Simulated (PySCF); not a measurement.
# `O=C=O`: ΔSCF against reference XPS values

What was measured (core binding energies): C 1s of C2 297.69 eV [1]; C 1s of C2 297.70 eV [2]; C 1s of C2 297.70 eV [3]; C 1s of C2 297.70 eV [4]; O 1s of O1/O3 541.28 eV [8]; O 1s of O1/O3 541.32 eV [3]; O 1s of O1/O3 541.32 eV [4]; O 1s of O1/O3 541.34 eV [1]. Sources and the comparison follow the method.

Species: CO2.
Geometry (PBE0-D3(BJ)/def2-TZVP, Å), atoms numbered from 1 in this order:
```
atom  x, y, z in Å
O1    -1.1833    0.3015   -0.0516
C2    -0.0621    0.0166   -0.0620
O3     1.0589   -0.2681   -0.0724
```

Method used: delta-SCF UKS SCAN, pcX-3 on the ionised atom, pcseg-2 elsewhere, spin-free X2C in PySCF. These are vertical core ionisation energies against the vacuum level, from separate self-consistent calculations with and without the core hole.

```json
{"atom": "C2", "environment": "central carbon of cumulated double bonds", "level": "C 1s", "this calculation (eV)": "297.50", "reference (eV)": "297.69", "difference (eV)": "-0.19", "source": "[1]"}
{"atom": "C2", "environment": "central carbon of cumulated double bonds", "level": "C 1s", "this calculation (eV)": "297.50", "reference (eV)": "297.70", "difference (eV)": "-0.20", "source": "[2]"}
{"atom": "C2", "environment": "central carbon of cumulated double bonds", "level": "C 1s", "this calculation (eV)": "297.50", "reference (eV)": "297.70", "difference (eV)": "-0.20", "source": "[3]"}
{"atom": "C2", "environment": "central carbon of cumulated double bonds", "level": "C 1s", "this calculation (eV)": "297.50", "reference (eV)": "297.70", "difference (eV)": "-0.20", "source": "[4]"}
{"atom": "C2", "environment": "central carbon of cumulated double bonds", "level": "C 1s", "this calculation (eV)": "297.50", "reference (eV)": "297.71", "difference (eV)": "-0.21", "source": "[5]"}
{"atom": "C2", "environment": "central carbon of cumulated double bonds", "level": "C 1s", "this calculation (eV)": "297.50", "reference (eV)": "297.78", "difference (eV)": "-0.28", "source": "[6]"}
{"atom": "C2", "environment": "central carbon of cumulated double bonds", "level": "C 1s", "this calculation (eV)": "297.50", "reference (eV)": "299.04", "difference (eV)": "-1.54", "source": "[7]"}
{"atom": "O1/O3", "environment": "oxygen bonded to C", "level": "O 1s", "this calculation (eV)": "541.23", "reference (eV)": "541.24", "difference (eV)": "-0.01", "source": "[5]"}
{"atom": "O1/O3", "environment": "oxygen bonded to C", "level": "O 1s", "this calculation (eV)": "541.23", "reference (eV)": "541.28", "difference (eV)": "-0.05", "source": "[8]"}
{"atom": "O1/O3", "environment": "oxygen bonded to C", "level": "O 1s", "this calculation (eV)": "541.23", "reference (eV)": "541.32", "difference (eV)": "-0.09", "source": "[3]"}
{"atom": "O1/O3", "environment": "oxygen bonded to C", "level": "O 1s", "this calculation (eV)": "541.23", "reference (eV)": "541.32", "difference (eV)": "-0.09", "source": "[4]"}
{"atom": "O1/O3", "environment": "oxygen bonded to C", "level": "O 1s", "this calculation (eV)": "541.23", "reference (eV)": "541.34", "difference (eV)": "-0.11", "source": "[1]"}
{"atom": "O1/O3", "environment": "oxygen bonded to C", "level": "O 1s", "this calculation (eV)": "541.23", "reference (eV)": "541.41", "difference (eV)": "-0.18", "source": "[6]"}
{"atom": "O1/O3", "environment": "oxygen bonded to C", "level": "O 1s", "this calculation (eV)": "541.23", "reference (eV)": "543.14", "difference (eV)": "-1.91", "source": "[7]"}
```

[1] measured, gas; Zheng, Zhang, Jin, Southworth, Cheng, Phys. Chem. Chem. Phys. 2022, 24, 13587
[2] measured, gas; Wang, Chong, Molecules 2025, 30, 2887 (The role of exchange energy in modeling core-electron binding energies of strongly polar bonds) Note: vertical.
[3] measured, gas; CORE65 (Golze, Keller, Rinke, J. Phys. Chem. Lett. 2020, 11, 1840), as tabulated in Jana, Herbert, J. Chem. Phys. 2023, 158, 094111, SI
[4] measured, gas; Reference energies for non-relativistic core ionization potentials, arXiv:2604.05920
[5] computed, CVS-FCI/ACVTZ, gas; Reference energies for non-relativistic core ionization potentials, arXiv:2604.05920 Note: vertical, non-relativistic; basis ACVTZ (aug-cc-pCVXZ family as the paper defines it).
[6] computed, CVS-ΔCCSD(T)+ΔCVS, SFX2C-1e, CBS(cc-pCVXZ, X=T,Q,5), gas; Zheng, Zhang, Jin, Southworth, Cheng, Phys. Chem. Chem. Phys. 2022, 24, 13587
[7] computed, CVS-FCI/ACVDZ, gas; Reference energies for non-relativistic core ionization potentials, arXiv:2604.05920 Note: vertical, non-relativistic; basis ACVDZ (aug-cc-pCVXZ family as the paper defines it).
[8] measured, gas; Chong, Molecules 2021, 26, 1947 (electron spectra of vapor-phase indole and four azaindoles)

How far is it from the measured entries?

Over the 5 different measured values (2 distinct lines) the mean signed difference is -0.13 eV, the mean unsigned one 0.13 eV and the largest 0.20 eV; the computed references in the table aren't counted. The calculation is vertical and has no vibrational structure, and measured positions depend on the energy calibration.

Atoms equivalent by their bonding share one computed value, that of the first of them. Isolated species at its PBE0-D3(BJ)/def2-TZVP geometry, gas phase.

The run took 4.3 s on an Arm Neoverse V1 with one thread, shared host with 32 logical CPUs at a one-minute load of 16, and the process peaked at 0.43 GiB of memory.
